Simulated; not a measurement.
# SiO₂ (quintet): correlated methods under varied settings

What do other methods and options give for SiO₂ (quintet) at this geometry, and how long do they take?

Method: the settings change from run to run; program: unnamed code, Gaussian basis.

35 further runs of the same task are left out: 12 for a known fault of the program, 7 that didn't finish, 16 set aside as unsound or not needed. Runs told in other sessions of the task aren't counted.

## 1. The geometry

The geometry is a PBE0/def2-TZVP stationary point (not a proven minimum) of the parent state, kept for this charge and spin.

3 atoms, charge 0, spin multiplicity 5.

Atoms are counted from 1 here; the program's logs count them from 0.

Bond lengths: O1–O2 1.343 Å, O2–Si3 1.710 Å. Angles: O1–O2–Si3 113.5°.

## 2. CASSCF(4,8)/6-31G

Input file in.yaml:

```yaml
crystal:
  periodic: [false, false, false]
  atoms:
    - {symbol: O, position_ang: [0.000000, -0.345870, 1.455845]}
    - {symbol: O, position_ang: [0.000000, 0.564635, 0.468388]}
    - {symbol: Si, position_ang: [0.000000, -0.124623, -1.096174]}
basis:
  gaussian: {orbitals: 6-31G}
magnetization: {spin_polarized: false, initial_magnetization: 4}
correlation: {active_space: {window: {electrons: 4, orbitals: 8}}}
output: {forces: true}
```

Command:

```bash
$ dft run in.yaml --threads 1 --pin off --events-out ev --progress --plain --max-ram 2393MiB
```

The log of the run:

```text
Functional definition: HF
  name "HF"
  cite "Fock, Z. Phys. 61, 126 (1930) doi:10.1007/BF01340294"
  parent pbe
  exchange = exact_x
  correlation = 0
295 factors; integrals over basis functions are off by at most 1.3e-4 eV
mean field evaluation 1: about -11923.8933 eV, gradient 1.7e1 eV
mean field evaluation 2: about -11924.1449 eV, gradient 1.7e1 eV
mean field evaluation 4: about -11925.7001 eV, gradient 4.6e0 eV
mean field evaluation 8: about -11926.8851 eV, gradient 3.5e0 eV
mean field evaluation 16: about -11927.0197 eV, gradient 7.6e-2 eV
mean field evaluation 32: about -11925.4648 eV, gradient 2.8e-2 eV
mean field evaluation 64: about -11927.0198 eV, gradient 2.3e-6 eV
mean field evaluation 96: about -11923.7874 eV, gradient 1.7e0 eV
mean field evaluation 128: about -11925.4461 eV, gradient 3.9e-1 eV
mean field evaluation 160: about -11926.6574 eV, gradient 5.0e-2 eV
mean field -11927.01978462 eV, -438.3098926605 hartree, gradient 1.9e-6 eV, S^2 6.000000; 14 other end points of the search recorded, 0 dependent functions left out
reference -11927.01978462 eV, -438.3098926605 hartree; 17, 13 occupied and 14, 18 virtual orbitals, 295 factors
state -11927.08204596 eV, -438.3121807226 hartree
the calculation of the forces begins
Total energy: -11927.08204596 eV, -438.3121807226 hartree
Atom 0 at     0.000000    -0.345870     1.455845 Å, force     0.000000    -0.917318     1.519974 eV/Å
Atom 1 at     0.000000     0.564635     0.468388 Å, force    -0.000000     1.695889     0.941014 eV/Å
Atom 2 at     0.000000    -0.124623    -1.096174 Å, force     0.000000    -0.778571    -2.460988 eV/Å
Dipole moment:     0.000000    -0.267708    -0.636034 e Å
```

Run time: 5 s. Hardware: 1 thread of Arm Neoverse V1, shared host.

From the report: 70 determinants; active occupations 1.00, 1.00, 1.00, 1.00, 0.00, 0.00, 0.00, 0.00.

## 3. CCSD on ROHF/def2-SVP

in.yaml, as its differences from that of step 2:

```diff
@@ -7,5 +7,4 @@
 basis:
-  gaussian: {orbitals: 6-31G}
+  gaussian: {orbitals: def2-SVP}
 magnetization: {spin_polarized: false, initial_magnetization: 4}
-correlation: {active_space: {window: {electrons: 4, orbitals: 8}}}
-output: {forces: true}
+correlation: {method: ccsd, electrons: outside_noble_gas, diis_vectors: 4}
```

Same command.

The log of the run, cut to the lines that bear on the results:

```text
Functional definition: HF
  name "HF"
  cite "Fock, Z. Phys. 61, 126 (1930) doi:10.1007/BF01340294"
  parent pbe
[...]
429 factors; integrals over basis functions are off by at most 8.2e-4 eV
[...]
mean field -11923.53096918 eV, -438.1816810579 hartree, gradient 4.0e-6 eV, S^2 6.000000; 9 other end points of the search recorded, 0 dependent functions left out
[...]
determinant -11923.53096918 eV, -438.1816810579 hartree, with singles and doubles -11934.34725944 eV, -438.5791723934 hartree
determinant -11923.21090845 eV, -438.1699190430 hartree, with singles and doubles -11933.71452739 eV, -438.5559199193 hartree
determinant -11921.55305352 eV, -438.1089939979 hartree, with singles and doubles -11933.90791956 eV, -438.5630269506 hartree
determinant -11923.53096918 eV, -438.1816810579 hartree, with singles and doubles -11934.41643680 eV, -438.5817146145 hartree
determinant -11921.55305352 eV, -438.1089939979 hartree, with singles and doubles -11934.14386432 eV, -438.5716977605 hartree
7 core orbitals not correlated: weight in the atoms' cores, before any rotation towards them, 1.000 or more for the frozen orbitals, at most 0.000 for the correlated occupied ones
reference -11923.53096918 eV, -438.1816810579 hartree; 10, 6 occupied and 29, 33 virtual orbitals, 429 factors
second order -10.01363750 eV of doubles, -0.12505222 eV of singles
cycle   1  -10.88546472 eV  change    2.9e-6 eV  update   2.3e-6
Total energy: -11934.41643391 eV, -438.5817145080 hartree
```

It took 7.5 s on 1 thread of Arm Neoverse V1, shared host.

From the report: correlation -10.8855 eV; T1 0.067; largest double amplitude 0.06.

## 4. MP2 on UHF/cc-pVDZ

Input file in.yaml:

```yaml
crystal:
  periodic: [false, false, false]
  atoms:
    - {symbol: O, position_ang: [0.000000, -0.345870, 1.455845]}
    - {symbol: O, position_ang: [0.000000, 0.564635, 0.468388]}
    - {symbol: Si, position_ang: [0.000000, -0.124623, -1.096174]}
basis:
  gaussian: {orbitals: cc-pVDZ}
magnetization: {spin_polarized: true, initial_magnetization: 4}
correlation: {method: mp2, electrons: valence}
output: {forces: true}
```

Same command.

The log of the run, cut to the lines that bear on the results:

```text
Functional definition: HF
  name "HF"
  cite "Fock, Z. Phys. 61, 126 (1930) doi:10.1007/BF01340294"
  parent pbe
[...]
450 factors; integrals over basis functions are off by at most 8.4e-4 eV
[...]
mean field -11929.95747760 eV, -438.4178508861 hartree, gradient 3.7e-6 eV, S^2 6.015893; 11 other end points of the search recorded, 0 dependent functions left out
7 core orbitals not correlated: weight in the atoms' cores, before any rotation towards them, 1.000 or more for the frozen orbitals, at most 0.000 for the correlated occupied ones
reference -11929.95747760 eV, -438.4178508861 hartree; 10, 6 occupied and 29, 33 virtual orbitals, 450 factors
second order -10.01943318 eV of doubles, -0.00000000 eV of singles
[...]
Total energy: -11939.97691078 eV, -438.7860582640 hartree
Atom 0 at     0.000000    -0.345870     1.455845 Å, force     0.000000     0.370046    -0.555029 eV/Å
Atom 1 at     0.000000     0.564635     0.468388 Å, force    -0.000000     0.703423     2.788663 eV/Å
Atom 2 at     0.000000    -0.124623    -1.096174 Å, force     0.000000    -1.073469    -2.233634 eV/Å
Dipole moment:    -0.000000    -0.088619    -0.369271 e Å
```

Wall time 2.7 s (1 thread of Arm Neoverse V1, shared host).

From the report: ⟨S²⟩ of the determinant 6.016 (pure quintet: 6.00).

## 5. MP2 on UHF/cc-pVDZ

in.yaml, as its differences from that of step 4:

```diff
@@ -9,3 +9,2 @@
 magnetization: {spin_polarized: true, initial_magnetization: 4}
-correlation: {method: mp2, electrons: valence}
-output: {forces: true}
+correlation: {method: mp2, electrons: outside_noble_gas}
```

Same command.

The log of the run, cut to the lines that bear on the results:

```text
Functional definition: HF
  name "HF"
  cite "Fock, Z. Phys. 61, 126 (1930) doi:10.1007/BF01340294"
  parent pbe
[...]
450 factors; integrals over basis functions are off by at most 8.4e-4 eV
[...]
mean field -11929.95747760 eV, -438.4178508861 hartree, gradient 3.7e-6 eV, S^2 6.015893; 11 other end points of the search recorded, 0 dependent functions left out
7 core orbitals not correlated: weight in the atoms' cores, before any rotation towards them, 1.000 or more for the frozen orbitals, at most 0.000 for the correlated occupied ones
reference -11929.95747760 eV, -438.4178508861 hartree; 10, 6 occupied and 29, 33 virtual orbitals, 450 factors
second order -10.01943318 eV of doubles, -0.00000000 eV of singles
Total energy: -11939.97691078 eV, -438.7860582640 hartree
```

It took 2.1 s on 1 thread of Arm Neoverse V1, shared host.

From the report: ⟨S²⟩ of the determinant 6.016 (pure quintet: 6.00).

## 6. CCSD on UHF/cc-pVDZ

in.yaml, as its differences from that of step 5:

```diff
@@ -9,2 +9,3 @@
 magnetization: {spin_polarized: true, initial_magnetization: 4}
-correlation: {method: mp2, electrons: outside_noble_gas}
+correlation: {method: ccsd, electrons: outside_noble_gas}
+accuracy: high
```

Same command.

The log of the run, cut to the lines that bear on the results:

```text
Functional definition: HF
  name "HF"
  cite "Fock, Z. Phys. 61, 126 (1930) doi:10.1007/BF01340294"
  parent pbe
[...]
932 factors; integrals over basis functions are off by at most 3.2e-9 eV
[...]
mean field -11929.95761395 eV, -438.4178558968 hartree, gradient 8.2e-8 eV, S^2 6.015893; 13 other end points of the search recorded, 0 dependent functions left out
determinant -11929.95761395 eV, -438.4178558968 hartree, with singles and doubles -11940.68675953 eV, -438.8121447246 hartree
determinant -11929.60023283 eV, -438.4047223831 hartree, with singles and doubles -11939.98310837 eV, -438.7862860214 hartree
determinant -11928.69432303 eV, -438.3714308120 hartree, with singles and doubles -11940.48269048 eV, -438.8046453254 hartree
determinant -11928.65598546 eV, -438.3700219323 hartree, with singles and doubles -11940.65641108 eV, -438.8110294394 hartree
[...]
determinant -11926.48805310 eV, -438.2903518875 hartree, with singles and doubles -11936.51921176 eV, -438.6589901688 hartree
determinant -11929.95761395 eV, -438.4178558968 hartree, with singles and doubles -11940.77180295 eV, -438.8152700128 hartree
determinant -11928.69432303 eV, -438.3714308120 hartree, with singles and doubles -11940.64168103 eV, -438.8104881201 hartree
determinant -11928.65598546 eV, -438.3700219323 hartree, with singles and doubles -11940.72697675 eV, -438.8136226802 hartree
7 core orbitals not correlated: weight in the atoms' cores, before any rotation towards them, 1.000 or more for the frozen orbitals, at most 0.000 for the correlated occupied ones
reference -11929.95761395 eV, -438.4178558968 hartree; 10, 6 occupied and 29, 33 virtual orbitals, 932 factors
second order -10.01945746 eV of doubles, -0.00000000 eV of singles
cycle   1  -10.81418376 eV  change    5.2e-6 eV  update   3.4e-6
[...]
cycle  17  -10.81419023 eV  change  -1.6e-10 eV  update  8.9e-10
Total energy: -11940.77180418 eV, -438.8152700577 hartree
```

Wall time 18 s (1 thread of Arm Neoverse V1, shared host).

From the report: ⟨S²⟩ of the determinant 6.016 (pure quintet: 6.00); correlation -10.8142 eV; T1 0.071; largest double amplitude 0.07.

## 7. CISD/cc-pVDZ

in.yaml, as its differences from that of step 6:

```diff
@@ -8,4 +8,4 @@
   gaussian: {orbitals: cc-pVDZ}
-magnetization: {spin_polarized: true, initial_magnetization: 4}
-correlation: {method: ccsd, electrons: outside_noble_gas}
+magnetization: {spin_polarized: false, initial_magnetization: 4}
+correlation: {active_space: {ras: {orbitals: [6, 4, 29], electrons: 16, max_holes: 2, max_particles: 2}, fixed_orbitals: true}}
 accuracy: high
```

Same command.

The log of the run, cut to the lines that bear on the results:

```text
Functional definition: HF
  name "HF"
  cite "Fock, Z. Phys. 61, 126 (1930) doi:10.1007/BF01340294"
  parent pbe
[...]
932 factors; integrals over basis functions are off by at most 3.2e-9 eV
[...]
mean field -11929.75091929 eV, -438.4102600082 hartree, gradient 2.3e-8 eV, S^2 6.000000; 11 other end points of the search recorded, 0 dependent functions left out
reference -11929.75091929 eV, -438.4102600082 hartree; 17, 13 occupied and 29, 33 virtual orbitals, 932 factors
state -11939.64401263 eV, -438.7738244827 hartree
Total energy: -11939.64401263 eV, -438.7738244827 hartree
```

It took 29 s on 1 thread of Arm Neoverse V1, shared host.

From the report: 405,621 determinants.

## 8. CCSD/def2-SVP

Input file in.yaml:

```yaml
crystal:
  periodic: [false, false, false]
  atoms:
    - {symbol: O, position_ang: [0.000000, -0.345870, 1.455845]}
    - {symbol: O, position_ang: [0.000000, 0.564635, 0.468388]}
    - {symbol: Si, position_ang: [0.000000, -0.124623, -1.096174]}
basis:
  gaussian: {orbitals: def2-SVP}
magnetization: {spin_polarized: true, initial_magnetization: 4}
hamiltonian: {xc: {name: r2SCAN}, pseudopotentials: {relativity: scalar}}
correlation: {method: ccsd, electrons: all}
```

Launched as before.

The log of the run, cut to the lines that bear on the results:

```text
Functional definition: r2SCAN
  name "r2SCAN"
  cite "Furness, Kaplan, Ning, Perdew & Sun, J. Phys. Chem. Lett. 11, 8208 (2020) doi:10.1021/acs.jpclett.0c02405"
  cite "Furness, Kaplan, Ning, Perdew & Sun, J. Phys. Chem. Lett. 11, 9248 (2020) doi:10.1021/acs.jpclett.0c03077"
  parent r2scan
[...]
429 factors; integrals over basis functions are off by at most 8.2e-4 eV
[...]
mean field -11972.65779055 eV, -439.9870584436 hartree, gradient 2.3e-6 eV, S^2 6.009233; 8 other end points of the search recorded, 0 dependent functions left out
reference -11939.48596212 eV, -438.7680162335 hartree; 17, 13 occupied and 29, 33 virtual orbitals, 429 factors
second order -12.77790252 eV of doubles, -0.56351633 eV of singles
cycle   1  -12.13534093 eV  change   -1.1e-1 eV  update   8.1e-2
[...]
cycle  15  -12.66531184 eV  change    3.9e-6 eV  update   6.9e-6
WARN: these amplitudes may be one of several solutions (largest doubles amplitude 0.07, level shift 4.18 eV)
Total energy: -11952.15127396 eV, -439.2334578588 hartree
Relativity: scalar
```

It took 16 s on 1 thread of Arm Neoverse V1, shared host.

From the report: ⟨S²⟩ of the determinant 6.009 (pure quintet: 6.00); correlation -12.6653 eV; T1 0.018; largest double amplitude 0.07. The orbitals are Kohn-Sham ones, so correlation energy and T1 don't compare with those on Hartree-Fock orbitals. The report flags that the cluster equations may have other roots.

## 9. MP2 on ROHF/cc-pVDZ

Input file in.yaml:

```yaml
crystal:
  periodic: [false, false, false]
  atoms:
    - {symbol: O, position_ang: [0.000000, -0.345870, 1.455845]}
    - {symbol: O, position_ang: [0.000000, 0.564635, 0.468388]}
    - {symbol: Si, position_ang: [0.000000, -0.124623, -1.096174]}
basis:
  gaussian: {orbitals: cc-pVDZ, fitting: {mean_field: def2-universal-jkfit}}
magnetization: {spin_polarized: false, initial_magnetization: 4}
correlation: {method: mp2, electrons: valence}
accuracy: high
scf: {lower_state_search: full}
```

Same command.

The log of the run, cut to the lines that bear on the results:

```text
Functional definition: HF
  name "HF"
  cite "Fock, Z. Phys. 61, 126 (1930) doi:10.1007/BF01340294"
  parent pbe
[...]
282 factors; integrals over basis functions are off by at most 8.7e-2 eV
[...]
mean field -11929.74777586 eV, -438.4101444895 hartree, gradient 2.0e-8 eV, S^2 6.000000; 16 other end points of the search recorded, 0 dependent functions left out
[...]
7 core orbitals not correlated: weight in the atoms' cores, before any rotation towards them, 1.000 or more for the frozen orbitals, at most 0.000 for the correlated occupied ones
reference -11929.74777586 eV, -438.4101444895 hartree; 10, 6 occupied and 29, 33 virtual orbitals, 282 factors
second order -10.09256110 eV of doubles, -0.12675450 eV of singles
Total energy: -11939.96709146 eV, -438.7856974109 hartree
```

It took 4.6 s on 1 thread of Arm Neoverse V1, shared host.

## 10. NEVPT2(14,9)/def2-SVP

Input file in.yaml:

```yaml
crystal:
  periodic: [false, false, false]
  atoms:
    - {symbol: O, position_ang: [0.000000, -0.345870, 1.455845]}
    - {symbol: O, position_ang: [0.000000, 0.564635, 0.468388]}
    - {symbol: Si, position_ang: [0.000000, -0.124623, -1.096174]}
basis:
  gaussian: {orbitals: def2-SVP}
magnetization: {spin_polarized: false, initial_magnetization: 4}
correlation: {method: sc_nevpt2, electrons: outside_noble_gas, active_space: {window: {electrons: 14, orbitals: 9}}}
scf: {lower_state_search: light}
output: {forces: true}
```

Same command.

The log of the run, cut to the lines that bear on the results:

```text
Functional definition: HF
  name "HF"
  cite "Fock, Z. Phys. 61, 126 (1930) doi:10.1007/BF01340294"
  parent pbe
[...]
429 factors; integrals over basis functions are off by at most 8.2e-4 eV
[...]
mean field -11923.53096918 eV, -438.1816810579 hartree, gradient 4.0e-6 eV, S^2 6.000000; 8 other end points of the search recorded, 0 dependent functions left out
reference -11923.53096918 eV, -438.1816810579 hartree; 17, 13 occupied and 29, 33 virtual orbitals, 429 factors
state -11923.56663082 eV, -438.1829915989 hartree
state -11923.56663082 eV, -438.1829915989 hartree; corrected -11932.70843122 eV, -438.5189465672 hartree
WARN: 2 active orbitals are nearly empty or full. The corrections depend on them more than the energy does, and are more stable in an active space without them
[...]
Total energy: -11932.70843122 eV, -438.5189465672 hartree
Atom 0 at     0.000000    -0.345870     1.455845 Å, force    -0.000000     2.108842    -3.218312 eV/Å
Atom 1 at     0.000000     0.564635     0.468388 Å, force     0.000000    -0.092520     6.565047 eV/Å
Atom 2 at     0.000000    -0.124623    -1.096174 Å, force     0.000000    -2.016322    -3.346734 eV/Å
Dipole moment:     0.000000    -0.116623    -0.190239 e Å
```

It took 3.8 s on 1 thread of Arm Neoverse V1, shared host.

From the report: 60 determinants; active occupations 2.00, 2.00, 2.00, 2.00, 2.00, 1.00, 1.00, 1.00, 1.00. The report marks this result as in doubt.

## 11. All runs side by side

 † marks a result that the program doubts.

```csv
level,correlated,functions,energy (eV),time
"CASSCF(4,8)/6-31G",,31,-11927.0820,5 s
CCSD on ROHF/def2-SVP,outside noble gas,46,-11934.4164,7.5 s
MP2 on UHF/cc-pVDZ,valence,46,-11939.9769,2.7 s
MP2 on UHF/cc-pVDZ,outside noble gas,46,-11939.9769,2.1 s
CCSD on UHF/cc-pVDZ,outside noble gas,46,-11940.7718,18 s
CISD/cc-pVDZ,outside noble gas,46,-11939.6440,29 s
"CCSD/def2-SVP (on r2SCAN orbitals, relativity set) †",all,46,-11952.1513,16 s
MP2 on ROHF/cc-pVDZ,valence,46,-11939.9671,4.6 s
"NEVPT2(14,9)/def2-SVP †",outside noble gas,46,-11932.7084,3.8 s
```

## 12. Results

```
quantity                      value
    runs                          9
quickest  MP2 on UHF/cc-pVDZ, 2.1 s
 slowest         CISD/cc-pVDZ, 29 s
```

Total energies in different bases, with other cores or another treatment of relativity can't be set against each other. CISD/cc-pVDZ took 14 times as long as MP2 on UHF/cc-pVDZ; the jobs differ in more than the method.
